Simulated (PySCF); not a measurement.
Calculation: r2SCAN-D4/def2-TZVP in PySCF 2.14.0.

```python
import json, numpy as np
from pyscf import gto, dft
from fastk import lowrank_exchange
atoms = """
F      1.199282    -0.537784     0.000663
B     -0.000003    -0.000001    -0.000039
F     -1.065385    -0.769717    -0.000537
F     -0.133894     1.307502    -0.000086
"""
def scf(charge, spin, dm0=None):
    mol = gto.M(atom=atoms, basis='def2-tzvp', ecp={}, charge=charge, spin=spin, verbose=4, max_memory=5040)
    mf = dft.KS(mol, xc='r2scan').density_fit(auxbasis="def2-universal-jkfit")
    mf.disp = 'd4'
    mf.grids.level = 4
    mf.conv_tol = 1e-8
    mf.max_cycle = 60
    mf.kernel(dm0)
    if not mf.converged:
        mf = mf.newton().run(mf.mo_coeff, mf.mo_occ).undo_soscf()
    return mf
mf = scf(0, 0)
lowrank_exchange(mf)  # same exchange matrices as the stock routine, built faster for response steps
e, occ = np.ravel(mf.mo_energy), np.ravel(mf.mo_occ)
ev = 27.211386245988
occupied, empty = np.sort(e[occ > 0]) * ev, np.sort(e[occ == 0]) * ev
print("highest occupied levels (eV):", np.round(occupied[-6:], 3))
print("lowest empty levels (eV):", np.round(empty[:6], 3))
res = dict(converged=bool(mf.converged), energy=mf.e_tot, dispersion=float(mf.get_dispersion()) if mf.do_disp() else 0.0, nlc=bool(mf.do_nlc()), nao=mf.mol.nao, cycles=mf.cycles,
           occupied=occupied[-8:].tolist(), empty=empty[:8].tolist(), dipole=mf.dip_moment().tolist(), s2=float(mf.spin_square()[0]),
           mulliken=mf.mulliken_pop(verbose=3)[1].tolist(), meta_lowdin=mf.mulliken_meta(verbose=3)[1].tolist())
mf.grids = dft.gen_grid.Grids(mf.mol).set(level=2).build()  # coarser grid for the response steps
for singlet, n in ((True, 6), (False, 3)):
    td = mf.TDA(); td.singlet = singlet; td.nstates = n; td.conv_tol = 1e-4; td.kernel(); td.analyze(verbose=3)
    res["singlets" if singlet else "triplets"] = dict(e=(td.e * ev).tolist(), converged=np.ravel(td.converged).tolist(), f=td.oscillator_strength().tolist() if singlet else None)
dm = mf.make_rdm1()
res["vertical"] = []
for charge, spin in [(1, 1)]:
    ion = scf(charge, spin, np.array([dm / 2, dm / 2]) if dm.ndim == 2 else dm.sum(0))
    res["vertical"].append(dict(charge=charge, spin=spin, energy=ion.e_tot, converged=bool(ion.converged), s2=float(ion.spin_square()[0]), homo=float(np.ravel(ion.mo_energy)[np.ravel(ion.mo_occ) > 0].max() * ev)))
json.dump(res, open("result.json", "w"))
```

Output (fastk is a local helper that only speeds up exchange builds; the second block of atomic charges is the meta-Löwdin one):

```
nuclear repulsion = 110.839021099331
number of shells = 44
number of NR pGTOs = 184
number of NR cGTOs = 124
basis = def2-tzvp
ecp = {}

******** <class 'pyscf.df.df_jk.DFRKS'> ********
method = DFRKS
initial guess = minao
damping factor = 0
level_shift factor = 0
DIIS = <class 'pyscf.scf.diis.CDIIS'>
diis_start_cycle = 1
diis_space = 8
diis_damp = 0
SCF conv_tol = 1e-08
SCF conv_tol_grad = None
SCF max_cycles = 60
direct_scf = False
XC library pyscf.dft.libxc version 7.1.2
    S. Lehtola, C. Steigemann, M. J. T. Oliveira, and M. A. L. Marques,  SoftwareX 7, 1–5 (2018)
XC functionals = r2scan
    J. W. Furness, A. D. Kaplan, J. Ning, J. P. Perdew, and J. Sun,  J. Phys. Chem. Lett. 11, 8208–8215 (2020)
    J. W. Furness, A. D. Kaplan, J. Ning, J. P. Perdew, and J. Sun,  J. Phys. Chem. Lett. 11, 9248–9248 (2020)
    J. W. Furness, A. D. Kaplan, J. Ning, J. P. Perdew, and J. Sun,  J. Phys. Chem. Lett. 11, 8208–8215 (2020)
    J. W. Furness, A. D. Kaplan, J. Ning, J. P. Perdew, and J. Sun,  J. Phys. Chem. Lett. 11, 9248–9248 (2020)
radial grids:
    Treutler-Ahlrichs [JCP 102, 346 (1995); DOI:10.1063/1.469408] (M4) radial grids

becke partition: Becke, JCP 88, 2547 (1988); DOI:10.1063/1.454033
grids dens level: 4
symmetrized grids: False
small_rho_cutoff = 0
Initial guess from minao.
tot grids = 114616
Calc dispersion correction with DFTD4.
Parameters: xc=r2scan, atm=True
init E= -324.94181294233
  HOMO = -0.474886491599538  LUMO = -0.0195741796548994  gap/eV = 12.38968
cycle= 1 E= -324.488759938094  delta_E= 0.453  |g|= 0.773  |ddm|= 1.78
  HOMO = -0.288292547130286  LUMO = 0.0227680870981071  gap/eV = 8.46439
cycle= 2 E= -324.354096632833  delta_E= 0.135  |g|= 1.25  |ddm|= 0.757
  HOMO = -0.385714030935794  LUMO = 0.0106307689257033  gap/eV = 10.78509
cycle= 3 E= -324.573052310552  delta_E= -0.219  |g|= 0.0153  |ddm|= 0.459
  HOMO = -0.388011321997585  LUMO = 0.00682770759448341  gap/eV = 10.74412
cycle= 4 E= -324.573087474182  delta_E= -3.52e-05  |g|= 0.00785  |ddm|= 0.0172
  HOMO = -0.387204484699495  LUMO = 0.00822321334654786  gap/eV = 10.76014
cycle= 5 E= -324.573099220796  delta_E= -1.17e-05  |g|= 0.00106  |ddm|= 0.00564
  HOMO = -0.387393013125379  LUMO = 0.00811680775751865  gap/eV = 10.76237
cycle= 6 E= -324.573099366725  delta_E= -1.46e-07  |g|= 9.02e-05  |ddm|= 0.000435
  HOMO = -0.387405835496036  LUMO = 0.00810016957458086  gap/eV = 10.76227
cycle= 7 E= -324.57309936786  delta_E= -1.14e-09  |g|= 3.95e-05  |ddm|= 5.91e-05
  HOMO = -0.387402123800662  LUMO = 0.00810133935304149  gap/eV = 10.76220
Extra cycle  E= -324.573099367398  delta_E= 4.62e-10  |g|= 6.94e-05  |ddm|= 3.98e-05
converged SCF energy = -324.573099367398
highest occupied levels (eV): [-13.424 -11.646 -11.646 -11.479 -11.479 -10.542]
lowest empty levels (eV): [0.22  0.375 3.286 3.286 3.619 6.07 ]
Calc dispersion correction with DFTD4.
Parameters: xc=r2scan, atm=True
Dipole moment(X, Y, Z, Debye): -0.00024, -0.00006, -0.00023
 ** Mulliken atomic charges  **
charge of    0F =     -0.23498
charge of    1B =      0.70474
charge of    2F =     -0.23484
charge of    3F =     -0.23492
 ** Mulliken atomic charges  **
charge of    0F =     -0.28824
charge of    1B =      0.86467
charge of    2F =     -0.28820
charge of    3F =     -0.28823
tot grids = 46024

******** <class 'pyscf.tdscf.rks.TDA'> for <class 'pyscf.df.df_jk.DFRKS'> ********
nstates = 6 singlet
deg_eia_thresh = 1.000e-03
wfnsym = None
conv_tol = 0.0001
eigh lindep = 1e-12
eigh level_shift = 0
eigh max_cycle = 100

Excitation energies (eV)
[10.7707831  10.91473515 11.77379024 11.77383548 11.84748555 11.8476371 ]

** Singlet excitation energies and oscillator strengths **
Excited State   1:     10.77078 eV    115.11 nm  f=0.0000
Excited State   2:     10.91474 eV    113.59 nm  f=0.0000
Excited State   3:     11.77379 eV    105.31 nm  f=0.0000
Excited State   4:     11.77384 eV    105.30 nm  f=0.0000
Excited State   5:     11.84749 eV    104.65 nm  f=0.0000
Excited State   6:     11.84764 eV    104.65 nm  f=0.0000

******** <class 'pyscf.tdscf.rks.TDA'> for <class 'pyscf.df.df_jk.DFRKS'> ********
nstates = 3 triplet
deg_eia_thresh = 1.000e-03
wfnsym = None
conv_tol = 0.0001
eigh lindep = 1e-12
eigh level_shift = 0
eigh max_cycle = 100

Excitation energies (eV)
[10.48049708 10.68239595 10.92402778]

** Triplet excitation energies and oscillator strengths **
Excited State   1:     10.48050 eV    118.30 nm  f=0.0000
Excited State   2:     10.68240 eV    116.06 nm  f=0.0000
Excited State   3:     10.92403 eV    113.50 nm  f=0.0000

nuclear repulsion = 110.839021099331
number of shells = 44
number of NR pGTOs = 184
number of NR cGTOs = 124
basis = def2-tzvp
ecp = {}

******** <class 'pyscf.df.df_jk.DFUKS'> ********
method = DFUKS
initial guess = minao
damping factor = 0
level_shift factor = 0
DIIS = <class 'pyscf.scf.diis.CDIIS'>
diis_start_cycle = 1
diis_space = 8
diis_damp = 0
SCF conv_tol = 1e-08
SCF conv_tol_grad = None
SCF max_cycles = 60
direct_scf = False
number electrons alpha = 16  beta = 15
XC library pyscf.dft.libxc version 7.1.2
    S. Lehtola, C. Steigemann, M. J. T. Oliveira, and M. A. L. Marques,  SoftwareX 7, 1–5 (2018)
XC functionals = r2scan
    J. W. Furness, A. D. Kaplan, J. Ning, J. P. Perdew, and J. Sun,  J. Phys. Chem. Lett. 11, 8208–8215 (2020)
    J. W. Furness, A. D. Kaplan, J. Ning, J. P. Perdew, and J. Sun,  J. Phys. Chem. Lett. 11, 9248–9248 (2020)
    J. W. Furness, A. D. Kaplan, J. Ning, J. P. Perdew, and J. Sun,  J. Phys. Chem. Lett. 11, 8208–8215 (2020)
    J. W. Furness, A. D. Kaplan, J. Ning, J. P. Perdew, and J. Sun,  J. Phys. Chem. Lett. 11, 9248–9248 (2020)
radial grids:
    Treutler-Ahlrichs [JCP 102, 346 (1995); DOI:10.1063/1.469408] (M4) radial grids

becke partition: Becke, JCP 88, 2547 (1988); DOI:10.1063/1.454033
grids dens level: 4
symmetrized grids: False
small_rho_cutoff = 0
tot grids = 114616
Calc dispersion correction with DFTD4.
Parameters: xc=r2scan, atm=True
init E= -324.573034598747
  alpha nocc = 16  HOMO = -0.387407215976847  LUMO = 0.00810069674742882
  beta  nocc = 15  HOMO = -0.421856034419763  LUMO = -0.387407215976854

WARN: HOMO -0.387407215976847 >= LUMO -0.387407215976854

cycle= 1 E= -323.980668400384  delta_E= 0.592  |g|= 0.374  |ddm|= 0.538
  alpha nocc = 16  HOMO = -0.854132670519648  LUMO = -0.345456924391666
  beta  nocc = 15  HOMO = -0.837358750763949  LUMO = -0.79773402719708
  HOMO = -0.837358750764  LUMO = -0.797734027197  gap/eV = 1.07824
cycle= 2 E= -323.972887464737  delta_E= 0.00778  |g|= 0.475  |ddm|= 0.354
  alpha nocc = 16  HOMO = -0.776323258192762  LUMO = -0.316895025567653
  beta  nocc = 15  HOMO = -0.759700239778221  LUMO = -0.715647947251426
  HOMO = -0.759700239778  LUMO = -0.715647947251  gap/eV = 1.19872
cycle= 3 E= -324.02907023905  delta_E= -0.0562  |g|= 0.0479  |ddm|= 0.165
  alpha nocc = 16  HOMO = -0.763321494624274  LUMO = -0.297217842929356
  beta  nocc = 15  HOMO = -0.745193451382801  LUMO = -0.701734680682819
  HOMO = -0.745193451383  LUMO = -0.701734680683  gap/eV = 1.18257
cycle= 4 E= -324.028881893594  delta_E= 0.000188  |g|= 0.0521  |ddm|= 0.053
  alpha nocc = 16  HOMO = -0.760282224869943  LUMO = -0.297561201431233
  beta  nocc = 15  HOMO = -0.742778894128717  LUMO = -0.699834501916072
  HOMO = -0.742778894129  LUMO = -0.699834501916  gap/eV = 1.16858
cycle= 5 E= -324.025630115401  delta_E= 0.00325  |g|= 0.103  |ddm|= 0.0991
  alpha nocc = 16  HOMO = -0.76315380750744  LUMO = -0.298637017733515
  beta  nocc = 15  HOMO = -0.743322563890443  LUMO = -0.698610328087977
  HOMO = -0.74332256389  LUMO = -0.698610328088  gap/eV = 1.21668
cycle= 6 E= -324.029932025523  delta_E= -0.0043  |g|= 0.01  |ddm|= 0.0685
  alpha nocc = 16  HOMO = -0.763154633149516  LUMO = -0.298760650926972
  beta  nocc = 15  HOMO = -0.74318136255621  LUMO = -0.698639451115906
  HOMO = -0.743181362556  LUMO = -0.698639451116  gap/eV = 1.21205
cycle= 7 E= -324.029866793384  delta_E= 6.52e-05  |g|= 0.016  |ddm|= 0.0169
  alpha nocc = 16  HOMO = -0.764019486346173  LUMO = -0.299054499331106
  beta  nocc = 15  HOMO = -0.743690113221255  LUMO = -0.698779395031501
  HOMO = -0.743690113221  LUMO = -0.698779395032  gap/eV = 1.22208
cycle= 8 E= -324.029973043502  delta_E= -0.000106  |g|= 0.000584  |ddm|= 0.0109
  alpha nocc = 16  HOMO = -0.764110829670219  LUMO = -0.299085583005752
  beta  nocc = 15  HOMO = -0.743701853286398  LUMO = -0.698788372557246
  HOMO = -0.743701853286  LUMO = -0.698788372557  gap/eV = 1.22216
cycle= 9 E= -324.029973194055  delta_E= -1.51e-07  |g|= 0.000156  |ddm|= 0.000385
  alpha nocc = 16  HOMO = -0.764117249680691  LUMO = -0.299098568895747
  beta  nocc = 15  HOMO = -0.743691902860607  LUMO = -0.698776338961473
  HOMO = -0.743691902861  LUMO = -0.698776338961  gap/eV = 1.22221
cycle= 10 E= -324.029973204801  delta_E= -1.07e-08  |g|= 2.09e-05  |ddm|= 0.000115
  alpha nocc = 16  HOMO = -0.764120312219078  LUMO = -0.299102374718046
  beta  nocc = 15  HOMO = -0.743693668284551  LUMO = -0.698778756000586
  HOMO = -0.743693668285  LUMO = -0.698778756001  gap/eV = 1.22220
cycle= 11 E= -324.029973204984  delta_E= -1.83e-10  |g|= 9.45e-06  |ddm|= 2.21e-05
  alpha nocc = 16  HOMO = -0.764118742655664  LUMO = -0.299102605208471
  beta  nocc = 15  HOMO = -0.743693234911522  LUMO = -0.698779111117219
  HOMO = -0.743693234912  LUMO = -0.698779111117  gap/eV = 1.22218
Extra cycle  E= -324.029973203181  delta_E= 1.8e-09  |g|= 6.65e-05  |ddm|= 4.99e-05
converged SCF energy = -324.029973203181  <S^2> = 0.75419538  2S+1 = 2.004191
```

Cost: roughly 110 core-seconds.
